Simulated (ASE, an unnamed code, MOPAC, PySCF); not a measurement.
Diamond, bulk modulus

Reference value: 455 GPa (measured, 0 K value with the zero-point phonon effect removed; as tabulated in Mejia-Rodriguez and Trickey (2018), arXiv:1807.09216).

| level (code) | value (GPa) | cell (Å³/atom) | error (%) |
|---|---|---|---|
| EMT (set for H, C, N, O) (ASE) | 138 | 4.47 | -70 |
| PM3 semi-empirical Hartree-Fock (MOPAC) | 713 | 5.71 | +57 |
| PM7 semi-empirical Hartree-Fock (MOPAC) | 715 | 5.70 | +57 |
| PBE (PySCF) | 435 ± 10 | 5.70 | -4.4 |
| PBE0 (PySCF) | 468 ± 10 | 5.59 | +2.9 |
| Hartree–Fock (unnamed code) | 498 ± 0.04 | 5.59 | +9.5 |
| MP2 (PySCF) | 469 ± 10 | 5.53 | +3.1 |
| CCSD (PySCF) | 462 ± 10 | 5.55 | +1.5 |
| CCSD(T) (PySCF) | 450 ± 10 | 5.60 | -1.1 |

Leaving aside EMT (set for H, C, N, O) (doubt noted below): The bars on PBE, PBE0, MP2, CCSD and CCSD(T) (at least 3 % before rounding) are too wide to say which of these five is nearest. The farthest are PM3 and PM7 (both +57 %), too close to each other to rank. Within 15 %: PBE, PBE0, Hartree–Fock, MP2, CCSD, CCSD(T).

A ± on a PySCF value is a rough bar, with a floor set from checks against published values. The ± on Hartree–Fock is only the change from a 6×6×6 to an 8×8×8 k mesh, not its full uncertainty. EMT (set for H, C, N, O): the source marks these parameters as not for serious use. PM3 semi-empirical Hartree-Fock (MOPAC), PM7 semi-empirical Hartree-Fock (MOPAC): the method was fitted mainly to molecules. PM3 semi-empirical Hartree-Fock (MOPAC), PM7 semi-empirical Hartree-Fock (MOPAC): the run uses a supercell at the zone centre in place of a k mesh. Each level is taken at its own relaxed cell.

Empirical potentials (EMT (set for H, C, N, O)) are fitted to chosen data: where that held the value shown, agreement is built in, and what lay outside the fit can be far off.

Differences are worked out from the printed values.

The unnamed code is an electronic-structure program.
